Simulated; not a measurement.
**AlO (doublet): B3LYP, wB97M-V over a scan of the distance Al1–O2, 6-31G**

Aim: run AlO (doublet) with these functionals over a scan of the distance Al1–O2, and hold them against the top wave-function level at the same points.

Method: 6-31G, all electrons in the functionals; program: unnamed code, Gaussian basis.

The runs, in order: B3LYP, wB97M-V, at 1.277 Å; 1.478 Å; 1.620 Å; 1.747 Å; 1.934 Å; 2.239 Å; 2.565 Å; 3.044 Å; 3.497 Å; 4.435 Å; 5.519 Å.

33 further runs of the same task are left out: 13 for a known fault of the program, 15 that didn't finish, 5 set aside as unsound or not needed.

### Step 1. What is computed

The geometry derives from a PBE0/def2-TZVP stationary point (not a proven minimum). One bond is set to the value named and the two fragments are kept rigid.

2 atoms, charge 0, spin multiplicity 2.

Atoms are counted from 1 here; the program's logs count them from 0.

Bond lengths: Al1–O2 1.620 Å.

No dispersion term is added; wB97M-V holds VV10 nonlocal correlation. B3LYP takes the VWN-RPA correlation.

The geometry shown and the zero of energy belong to the point 1.620 Å. The yardstick, FCI, and other wave-function levels (R restricted, U unrestricted, valence and pair active spaces) come from earlier runs.

### Step 2. B3LYP, 1.277 Å

The input, in.yaml:

```yaml
crystal:
  periodic: [false, false, false]
  atoms:
    - {symbol: Al, position_ang: [0.000000, 0.000000, 0.000000]}
    - {symbol: O, position_ang: [0.000000, 0.000000, 1.277000]}
basis:
  gaussian: {orbitals: 6-31G}
magnetization: {spin_polarized: true, initial_magnetization: 1}
hamiltonian: {xc: {name: B3LYP}}
```

Launch:

```
dft run in.yaml --threads 1 --pin off --events-out ev --progress --plain --max-ram 2393MiB
```

Output:

```text
Functional definition: B3LYP
  name "B3LYP"
  cite "Stephens, Devlin, Chabalowski & Frisch, J. Phys. Chem. 98, 11623 (1994) doi:10.1021/j100096a001"
  cite "Becke, Phys. Rev. A 38, 3098 (1988) doi:10.1103/PhysRevA.38.3098"
  cite "Lee, Yang & Parr, Phys. Rev. B 37, 785 (1988) doi:10.1103/PhysRevB.37.785"
  cite "Vosko, Wilk & Nusair, Can. J. Phys. 58, 1200 (1980) doi:10.1139/p80-159"
  parameter a0 = 0.2
  parameter ax = 0.72
  parameter ac = 0.81
  exchange = (1 - a0 - ax)*slater_x + ax*b88_x + a0*exact_x
  correlation = (1 - ac)*vwn_rpa_c + ac*lyp_c
218 factors; integrals over basis functions are off by at most 1.1e-4 eV
mean field evaluation 1: about -8622.1661 eV, gradient 5.7e1 eV
mean field evaluation 2: about -8450.1260 eV, gradient 1.3e2 eV
mean field evaluation 4: about -8636.0559 eV, gradient 3.8e0 eV
mean field evaluation 8: about -8636.1525 eV, gradient 3.5e-1 eV
mean field evaluation 16: about -8636.1696 eV, gradient 5.0e-5 eV
mean field -8636.16955727 eV, -317.3733774237 hartree, gradient 5.0e-5 eV, S^2 0.752915; 0 other end points of the search recorded, 0 dependent functions left out
reference -8636.16973454 eV, -317.3733839383 hartree; 11, 10 occupied and 11, 12 virtual orbitals, 218 factors
Total energy: -8636.16973454 eV, -317.3733839383 hartree
```

It took 0.66 s on 1 thread of Arm Neoverse V1, shared host.

From the report: ⟨S²⟩ of the determinant 0.753 (pure doublet: 0.75).

### Step 3. B3LYP, 1.478 Å

Changes to in.yaml since step 2:

```diff
@@ -4,3 +4,3 @@
     - {symbol: Al, position_ang: [0.000000, 0.000000, 0.000000]}
-    - {symbol: O, position_ang: [0.000000, 0.000000, 1.277000]}
+    - {symbol: O, position_ang: [0.000000, 0.000000, 1.478000]}
 basis:
```

The command is unchanged.

Output, shortened:

```text
Functional definition: B3LYP
  name "B3LYP"
  cite "Stephens, Devlin, Chabalowski & Frisch, J. Phys. Chem. 98, 11623 (1994) doi:10.1021/j100096a001"
  cite "Becke, Phys. Rev. A 38, 3098 (1988) doi:10.1103/PhysRevA.38.3098"
  cite "Lee, Yang & Parr, Phys. Rev. B 37, 785 (1988) doi:10.1103/PhysRevB.37.785"
  cite "Vosko, Wilk & Nusair, Can. J. Phys. 58, 1200 (1980) doi:10.1139/p80-159"
[...]
218 factors; integrals over basis functions are off by at most 1.1e-4 eV
[...]
mean field -8640.80606056 eV, -317.5437657768 hartree, gradient 1.2e-5 eV, S^2 0.754204; 1 other end points of the search recorded, 0 dependent functions left out
reference -8640.80623635 eV, -317.5437722371 hartree; 11, 10 occupied and 11, 12 virtual orbitals, 218 factors
Total energy: -8640.80623635 eV, -317.5437722371 hartree
```

Wall time 0.68 s (1 thread of Arm Neoverse V1, shared host).

From the report: ⟨S²⟩ of the determinant 0.754 (pure doublet: 0.75).

### Step 4. B3LYP, 1.620 Å

Changes to in.yaml since step 3:

```diff
@@ -4,3 +4,3 @@
     - {symbol: Al, position_ang: [0.000000, 0.000000, 0.000000]}
-    - {symbol: O, position_ang: [0.000000, 0.000000, 1.478000]}
+    - {symbol: O, position_ang: [0.000000, 0.000000, 1.620001]}
 basis:
```

Launched as before.

Output, shortened:

```text
Functional definition: B3LYP
  name "B3LYP"
  cite "Stephens, Devlin, Chabalowski & Frisch, J. Phys. Chem. 98, 11623 (1994) doi:10.1021/j100096a001"
  cite "Becke, Phys. Rev. A 38, 3098 (1988) doi:10.1103/PhysRevA.38.3098"
  cite "Lee, Yang & Parr, Phys. Rev. B 37, 785 (1988) doi:10.1103/PhysRevB.37.785"
  cite "Vosko, Wilk & Nusair, Can. J. Phys. 58, 1200 (1980) doi:10.1139/p80-159"
[...]
214 factors; integrals over basis functions are off by at most 1.3e-4 eV
[...]
mean field -8641.71505403 eV, -317.5771706708 hartree, gradient 7.6e-6 eV, S^2 0.756637; 1 other end points of the search recorded, 0 dependent functions left out
reference -8641.71522778 eV, -317.5771770561 hartree; 11, 10 occupied and 11, 12 virtual orbitals, 214 factors
Total energy: -8641.71522778 eV, -317.5771770561 hartree
```

Run time: 0.99 s. Hardware: 1 thread of Arm Neoverse V1, shared host.

From the report: ⟨S²⟩ of the determinant 0.757 (pure doublet: 0.75).

### Step 5. B3LYP, 1.747 Å

Changes to in.yaml since step 4:

```diff
@@ -4,3 +4,3 @@
     - {symbol: Al, position_ang: [0.000000, 0.000000, 0.000000]}
-    - {symbol: O, position_ang: [0.000000, 0.000000, 1.620001]}
+    - {symbol: O, position_ang: [0.000000, 0.000000, 1.747000]}
 basis:
```

The command is unchanged.

Output, shortened:

```text
Functional definition: B3LYP
  name "B3LYP"
  cite "Stephens, Devlin, Chabalowski & Frisch, J. Phys. Chem. 98, 11623 (1994) doi:10.1021/j100096a001"
  cite "Becke, Phys. Rev. A 38, 3098 (1988) doi:10.1103/PhysRevA.38.3098"
  cite "Lee, Yang & Parr, Phys. Rev. B 37, 785 (1988) doi:10.1103/PhysRevB.37.785"
  cite "Vosko, Wilk & Nusair, Can. J. Phys. 58, 1200 (1980) doi:10.1139/p80-159"
[...]
213 factors; integrals over basis functions are off by at most 1.5e-4 eV
[...]
mean field -8641.78069891 eV, -317.5795830754 hartree, gradient 7.9e-6 eV, S^2 0.760716; 1 other end points of the search recorded, 0 dependent functions left out
reference -8641.78087182 eV, -317.5795894299 hartree; 11, 10 occupied and 11, 12 virtual orbitals, 213 factors
Total energy: -8641.78087182 eV, -317.5795894299 hartree
```

Run time: 0.91 s. Hardware: 1 thread of Arm Neoverse V1, shared host.

From the report: ⟨S²⟩ of the determinant 0.761 (pure doublet: 0.75).

From 1.620 Å: -1.5 kcal/mol.

### Step 6. B3LYP, 1.934 Å

Changes to in.yaml since step 5:

```diff
@@ -4,3 +4,3 @@
     - {symbol: Al, position_ang: [0.000000, 0.000000, 0.000000]}
-    - {symbol: O, position_ang: [0.000000, 0.000000, 1.747000]}
+    - {symbol: O, position_ang: [0.000000, 0.000000, 1.934000]}
 basis:
```

Launched as before.

Output, shortened:

```text
Functional definition: B3LYP
  name "B3LYP"
  cite "Stephens, Devlin, Chabalowski & Frisch, J. Phys. Chem. 98, 11623 (1994) doi:10.1021/j100096a001"
  cite "Becke, Phys. Rev. A 38, 3098 (1988) doi:10.1103/PhysRevA.38.3098"
  cite "Lee, Yang & Parr, Phys. Rev. B 37, 785 (1988) doi:10.1103/PhysRevB.37.785"
  cite "Vosko, Wilk & Nusair, Can. J. Phys. 58, 1200 (1980) doi:10.1139/p80-159"
[...]
213 factors; integrals over basis functions are off by at most 1.8e-4 eV
[...]
mean field -8641.46991064 eV, -317.5681618174 hartree, gradient 3.0e-6 eV, S^2 0.754856; 4 other end points of the search recorded, 0 dependent functions left out
reference -8641.47008024 eV, -317.5681680499 hartree; 11, 10 occupied and 11, 12 virtual orbitals, 213 factors
Total energy: -8641.47008024 eV, -317.5681680499 hartree
```

It took 2.5 s on 1 thread of Arm Neoverse V1, shared host.

From the report: ⟨S²⟩ of the determinant 0.755 (pure doublet: 0.75).

From 1.620 Å: +5.7 kcal/mol.

### Step 7. B3LYP, 2.239 Å

Changes to in.yaml since step 6:

```diff
@@ -4,3 +4,3 @@
     - {symbol: Al, position_ang: [0.000000, 0.000000, 0.000000]}
-    - {symbol: O, position_ang: [0.000000, 0.000000, 1.934000]}
+    - {symbol: O, position_ang: [0.000000, 0.000000, 2.239000]}
 basis:
```

Launched as before.

Output, shortened:

```text
Functional definition: B3LYP
  name "B3LYP"
  cite "Stephens, Devlin, Chabalowski & Frisch, J. Phys. Chem. 98, 11623 (1994) doi:10.1021/j100096a001"
  cite "Becke, Phys. Rev. A 38, 3098 (1988) doi:10.1103/PhysRevA.38.3098"
  cite "Lee, Yang & Parr, Phys. Rev. B 37, 785 (1988) doi:10.1103/PhysRevB.37.785"
  cite "Vosko, Wilk & Nusair, Can. J. Phys. 58, 1200 (1980) doi:10.1139/p80-159"
[...]
213 factors; integrals over basis functions are off by at most 2.0e-4 eV
[...]
mean field -8640.84463807 eV, -317.5451834743 hartree, gradient 9.6e-6 eV, S^2 0.762136; 4 other end points of the search recorded, 0 dependent functions left out
reference -8640.84480422 eV, -317.5451895801 hartree; 11, 10 occupied and 11, 12 virtual orbitals, 213 factors
Total energy: -8640.84480422 eV, -317.5451895801 hartree
```

It took 1.8 s on 1 thread of Arm Neoverse V1, shared host.

From the report: ⟨S²⟩ of the determinant 0.762 (pure doublet: 0.75).

From 1.620 Å: +20.1 kcal/mol.

### Step 8. B3LYP, 2.565 Å

Changes to in.yaml since step 7:

```diff
@@ -4,3 +4,3 @@
     - {symbol: Al, position_ang: [0.000000, 0.000000, 0.000000]}
-    - {symbol: O, position_ang: [0.000000, 0.000000, 2.239000]}
+    - {symbol: O, position_ang: [0.000000, 0.000000, 2.565000]}
 basis:
```

Launched as before.

Output, shortened:

```text
Functional definition: B3LYP
  name "B3LYP"
  cite "Stephens, Devlin, Chabalowski & Frisch, J. Phys. Chem. 98, 11623 (1994) doi:10.1021/j100096a001"
  cite "Becke, Phys. Rev. A 38, 3098 (1988) doi:10.1103/PhysRevA.38.3098"
  cite "Lee, Yang & Parr, Phys. Rev. B 37, 785 (1988) doi:10.1103/PhysRevB.37.785"
  cite "Vosko, Wilk & Nusair, Can. J. Phys. 58, 1200 (1980) doi:10.1139/p80-159"
[...]
213 factors; integrals over basis functions are off by at most 2.2e-4 eV
[...]
mean field -8639.96208814 eV, -317.5127503627 hartree, gradient 1.0e-5 eV, S^2 0.789109; 7 other end points of the search recorded, 0 dependent functions left out
reference -8639.96225887 eV, -317.5127566365 hartree; 11, 10 occupied and 11, 12 virtual orbitals, 213 factors
Total energy: -8639.96225887 eV, -317.5127566365 hartree
```

Wall time 2.4 s (1 thread of Arm Neoverse V1, shared host).

From the report: ⟨S²⟩ of the determinant 0.789 (pure doublet: 0.75).

From 1.620 Å: +40.4 kcal/mol.

### Step 9. B3LYP, 3.044 Å

Changes to in.yaml since step 8:

```diff
@@ -4,3 +4,3 @@
     - {symbol: Al, position_ang: [0.000000, 0.000000, 0.000000]}
-    - {symbol: O, position_ang: [0.000000, 0.000000, 2.565000]}
+    - {symbol: O, position_ang: [0.000000, 0.000000, 3.044000]}
 basis:
```

Same command.

Output, shortened:

```text
Functional definition: B3LYP
  name "B3LYP"
  cite "Stephens, Devlin, Chabalowski & Frisch, J. Phys. Chem. 98, 11623 (1994) doi:10.1021/j100096a001"
  cite "Becke, Phys. Rev. A 38, 3098 (1988) doi:10.1103/PhysRevA.38.3098"
  cite "Lee, Yang & Parr, Phys. Rev. B 37, 785 (1988) doi:10.1103/PhysRevB.37.785"
  cite "Vosko, Wilk & Nusair, Can. J. Phys. 58, 1200 (1980) doi:10.1139/p80-159"
[...]
213 factors; integrals over basis functions are off by at most 3.6e-4 eV
[...]
mean field -8638.92203483 eV, -317.4745291083 hartree, gradient 4.0e-6 eV, S^2 0.981753; 13 other end points of the search recorded, 0 dependent functions left out
reference -8638.92220984 eV, -317.4745355399 hartree; 11, 10 occupied and 11, 12 virtual orbitals, 213 factors
Total energy: -8638.92220984 eV, -317.4745355399 hartree
```

Run time: 5.5 s. Hardware: 1 thread of Arm Neoverse V1, shared host.

From the report: ⟨S²⟩ of the determinant 0.982 (pure doublet: 0.75).

From 1.620 Å: +64.4 kcal/mol.

### Step 10. B3LYP, 3.497 Å

Changes to in.yaml since step 9:

```diff
@@ -4,3 +4,3 @@
     - {symbol: Al, position_ang: [0.000000, 0.000000, 0.000000]}
-    - {symbol: O, position_ang: [0.000000, 0.000000, 3.044000]}
+    - {symbol: O, position_ang: [0.000000, 0.000000, 3.497000]}
 basis:
```

Same command.

Output, shortened:

```text
Functional definition: B3LYP
  name "B3LYP"
  cite "Stephens, Devlin, Chabalowski & Frisch, J. Phys. Chem. 98, 11623 (1994) doi:10.1021/j100096a001"
  cite "Becke, Phys. Rev. A 38, 3098 (1988) doi:10.1103/PhysRevA.38.3098"
  cite "Lee, Yang & Parr, Phys. Rev. B 37, 785 (1988) doi:10.1103/PhysRevB.37.785"
  cite "Vosko, Wilk & Nusair, Can. J. Phys. 58, 1200 (1980) doi:10.1139/p80-159"
[...]
213 factors; integrals over basis functions are off by at most 3.0e-4 eV
[...]
mean field -8638.38745784 eV, -317.4548837663 hartree, gradient 8.7e-7 eV, S^2 1.270518; 12 other end points of the search recorded, 0 dependent functions left out
reference -8638.38763369 eV, -317.4548902288 hartree; 11, 10 occupied and 11, 12 virtual orbitals, 213 factors
Total energy: -8638.38763369 eV, -317.4548902288 hartree
```

Wall time 4.6 s (1 thread of Arm Neoverse V1, shared host).

From the report: ⟨S²⟩ of the determinant 1.271 (pure doublet: 0.75). The determinant is far from a pure spin state, so its energy mixes those of several spin states (harmless only where they are near-degenerate, as at dissociation).

From 1.620 Å: +76.7 kcal/mol.

### Step 11. B3LYP, 4.435 Å

Changes to in.yaml since step 10:

```diff
@@ -4,3 +4,3 @@
     - {symbol: Al, position_ang: [0.000000, 0.000000, 0.000000]}
-    - {symbol: O, position_ang: [0.000000, 0.000000, 3.497000]}
+    - {symbol: O, position_ang: [0.000000, 0.000000, 4.435000]}
 basis:
```

The command is unchanged.

Output, shortened:

```text
Functional definition: B3LYP
  name "B3LYP"
  cite "Stephens, Devlin, Chabalowski & Frisch, J. Phys. Chem. 98, 11623 (1994) doi:10.1021/j100096a001"
  cite "Becke, Phys. Rev. A 38, 3098 (1988) doi:10.1103/PhysRevA.38.3098"
  cite "Lee, Yang & Parr, Phys. Rev. B 37, 785 (1988) doi:10.1103/PhysRevB.37.785"
  cite "Vosko, Wilk & Nusair, Can. J. Phys. 58, 1200 (1980) doi:10.1139/p80-159"
[...]
213 factors; integrals over basis functions are off by at most 4.1e-4 eV
[...]
mean field -8637.91409569 eV, -317.4374880281 hartree, gradient 5.7e-7 eV, S^2 1.498741; 12 other end points of the search recorded, 0 dependent functions left out
reference -8637.91428036 eV, -317.4374948147 hartree; 11, 10 occupied and 11, 12 virtual orbitals, 213 factors
Total energy: -8637.91428036 eV, -317.4374948147 hartree
```

Wall time 5 s (1 thread of Arm Neoverse V1, shared host).

From the report: ⟨S²⟩ of the determinant 1.499 (pure doublet: 0.75). The determinant is far from a pure spin state, so its energy mixes those of several spin states (harmless only where they are near-degenerate, as at dissociation).

From 1.620 Å: +87.7 kcal/mol.

### Step 12. B3LYP, 5.519 Å

Changes to in.yaml since step 11:

```diff
@@ -4,3 +4,3 @@
     - {symbol: Al, position_ang: [0.000000, 0.000000, 0.000000]}
-    - {symbol: O, position_ang: [0.000000, 0.000000, 4.435000]}
+    - {symbol: O, position_ang: [0.000000, 0.000000, 5.519000]}
 basis:
```

The command is unchanged.

Output, shortened:

```text
Functional definition: B3LYP
  name "B3LYP"
  cite "Stephens, Devlin, Chabalowski & Frisch, J. Phys. Chem. 98, 11623 (1994) doi:10.1021/j100096a001"
  cite "Becke, Phys. Rev. A 38, 3098 (1988) doi:10.1103/PhysRevA.38.3098"
  cite "Lee, Yang & Parr, Phys. Rev. B 37, 785 (1988) doi:10.1103/PhysRevB.37.785"
  cite "Vosko, Wilk & Nusair, Can. J. Phys. 58, 1200 (1980) doi:10.1139/p80-159"
[...]
213 factors; integrals over basis functions are off by at most 1.5e-4 eV
[...]
mean field -8637.71512298 eV, -317.4301759160 hartree, gradient 1.3e-6 eV, S^2 1.586185; 23 other end points of the search recorded, 0 dependent functions left out
reference -8637.71531074 eV, -317.4301828161 hartree; 11, 10 occupied and 11, 12 virtual orbitals, 213 factors
Total energy: -8637.71531074 eV, -317.4301828161 hartree
```

Run time: 20 s. Hardware: 1 thread of Arm Neoverse V1, shared host.

From the report: ⟨S²⟩ of the determinant 1.586 (pure doublet: 0.75). The determinant is far from a pure spin state, so its energy mixes those of several spin states (harmless only where they are near-degenerate, as at dissociation).

From 1.620 Å: +92.2 kcal/mol.

### Step 13. wB97M-V, 1.277 Å

The input, in.yaml:

```yaml
crystal:
  periodic: [false, false, false]
  atoms:
    - {symbol: Al, position_ang: [0.000000, 0.000000, 0.000000]}
    - {symbol: O, position_ang: [0.000000, 0.000000, 1.277000]}
basis:
  gaussian: {orbitals: 6-31G}
magnetization: {spin_polarized: true, initial_magnetization: 1}
hamiltonian: {xc: {name: wB97M-V}}
output: {forces: true, orbitals: {seedname: orbitals}}
```

The command is unchanged.

Output, shortened:

```text
Functional definition: wB97M-V
  name "wB97M-V"
  cite "Mardirossian & Head-Gordon, J. Chem. Phys. 144, 214110 (2016) doi:10.1063/1.4952647"
  cite "Becke, J. Chem. Phys. 107, 8554 (1997) doi:10.1063/1.475007"
  cite "Vydrov & Van Voorhis, J. Chem. Phys. 133, 244103 (2010) doi:10.1063/1.3521275"
  # Of w^i u^j: cxij and so on, Table III.
[...]
  gx(w, u) = 1 - cx + cx01*u + cx10*w
  gss(w, u) = css00 + css04*u^4 + css10*w + css20*w^2 + css43*w^4*u^3
  gos(w, u) = cos00 + cos10*w + (cos20 + cos21*u)*w^2 + (cos60 + cos61*u)*w^6
[...]
      + integral(e_c_pw_mod_opposite_spin*gos(b97_w_opposite, b97_u_opposite)) + vv10(b, c)
218 factors; integrals over basis functions are off by at most 1.1e-4 eV
108 factors; integrals over basis functions are off by at most 2.2e-6 eV
[...]
mean field -8634.62181574 eV, -317.3164989714 hartree, gradient 7.6e-6 eV, S^2 0.753157; 0 other end points of the search recorded, 0 dependent functions left out
[...]
reference -8634.62185255 eV, -317.3165003242 hartree; 11, 10 occupied and 11, 12 virtual orbitals, 218 factors
Total energy: -8634.62185255 eV, -317.3165003242 hartree
Atom 0 at     0.000000     0.000000     0.000000 Å, force    -0.000000     0.000000   -39.374546 eV/Å
Atom 1 at     0.000000     0.000000     1.277000 Å, force     0.000000    -0.000000    39.374546 eV/Å
Dipole moment:    -0.000000     0.000000    -0.764310 e Å
```

It took 3.3 s on 1 thread of Arm Neoverse V1, shared host.

From the report: ⟨S²⟩ of the determinant 0.753 (pure doublet: 0.75).

### Step 14. wB97M-V, 1.478 Å

Changes to in.yaml since step 13:

```diff
@@ -4,3 +4,3 @@
     - {symbol: Al, position_ang: [0.000000, 0.000000, 0.000000]}
-    - {symbol: O, position_ang: [0.000000, 0.000000, 1.277000]}
+    - {symbol: O, position_ang: [0.000000, 0.000000, 1.478000]}
 basis:
```

Launched as before.

Output, shortened:

```text
Functional definition: wB97M-V
  name "wB97M-V"
  cite "Mardirossian & Head-Gordon, J. Chem. Phys. 144, 214110 (2016) doi:10.1063/1.4952647"
  cite "Becke, J. Chem. Phys. 107, 8554 (1997) doi:10.1063/1.475007"
  cite "Vydrov & Van Voorhis, J. Chem. Phys. 133, 244103 (2010) doi:10.1063/1.3521275"
  # Of w^i u^j: cxij and so on, Table III.
[...]
  gx(w, u) = 1 - cx + cx01*u + cx10*w
  gss(w, u) = css00 + css04*u^4 + css10*w + css20*w^2 + css43*w^4*u^3
  gos(w, u) = cos00 + cos10*w + (cos20 + cos21*u)*w^2 + (cos60 + cos61*u)*w^6
[...]
      + integral(e_c_pw_mod_opposite_spin*gos(b97_w_opposite, b97_u_opposite)) + vv10(b, c)
218 factors; integrals over basis functions are off by at most 1.1e-4 eV
108 factors; integrals over basis functions are off by at most 2.8e-6 eV
[...]
mean field -8639.23962490 eV, -317.4862003281 hartree, gradient 1.1e-5 eV, S^2 0.754844; 1 other end points of the search recorded, 0 dependent functions left out
[...]
reference -8639.23966180 eV, -317.4862016843 hartree; 11, 10 occupied and 11, 12 virtual orbitals, 218 factors
Total energy: -8639.23966180 eV, -317.4862016843 hartree
Atom 0 at     0.000000     0.000000     0.000000 Å, force    -0.000000     0.000000   -11.017609 eV/Å
Atom 1 at     0.000000     0.000000     1.478000 Å, force     0.000000    -0.000000    11.017609 eV/Å
Dipole moment:    -0.000000     0.000000    -0.831438 e Å
```

Wall time 3.5 s (1 thread of Arm Neoverse V1, shared host).

From the report: ⟨S²⟩ of the determinant 0.755 (pure doublet: 0.75).

### Step 15. wB97M-V, 1.620 Å

Changes to in.yaml since step 14:

```diff
@@ -4,3 +4,3 @@
     - {symbol: Al, position_ang: [0.000000, 0.000000, 0.000000]}
-    - {symbol: O, position_ang: [0.000000, 0.000000, 1.478000]}
+    - {symbol: O, position_ang: [0.000000, 0.000000, 1.620001]}
 basis:
```

Same command.

Output, shortened:

```text
Functional definition: wB97M-V
  name "wB97M-V"
  cite "Mardirossian & Head-Gordon, J. Chem. Phys. 144, 214110 (2016) doi:10.1063/1.4952647"
  cite "Becke, J. Chem. Phys. 107, 8554 (1997) doi:10.1063/1.475007"
  cite "Vydrov & Van Voorhis, J. Chem. Phys. 133, 244103 (2010) doi:10.1063/1.3521275"
  # Of w^i u^j: cxij and so on, Table III.
[...]
  gx(w, u) = 1 - cx + cx01*u + cx10*w
  gss(w, u) = css00 + css04*u^4 + css10*w + css20*w^2 + css43*w^4*u^3
  gos(w, u) = cos00 + cos10*w + (cos20 + cos21*u)*w^2 + (cos60 + cos61*u)*w^6
[...]
      + integral(e_c_pw_mod_opposite_spin*gos(b97_w_opposite, b97_u_opposite)) + vv10(b, c)
214 factors; integrals over basis functions are off by at most 1.3e-4 eV
108 factors; integrals over basis functions are off by at most 3.0e-6 eV
[...]
mean field -8640.12674392 eV, -317.5188013508 hartree, gradient 2.2e-5 eV, S^2 0.758444; 1 other end points of the search recorded, 0 dependent functions left out
[...]
reference -8640.12678031 eV, -317.5188026880 hartree; 11, 10 occupied and 11, 12 virtual orbitals, 214 factors
Total energy: -8640.12678031 eV, -317.5188026880 hartree
Atom 0 at     0.000000     0.000000     0.000000 Å, force    -0.000000     0.000000    -2.513167 eV/Å
Atom 1 at     0.000000     0.000000     1.620001 Å, force     0.000000    -0.000000     2.513167 eV/Å
Dipole moment:    -0.000000    -0.000000    -0.818748 e Å
```

Wall time 4.5 s (1 thread of Arm Neoverse V1, shared host).

From the report: ⟨S²⟩ of the determinant 0.758 (pure doublet: 0.75).

(Part 1 of 2 ends here.)
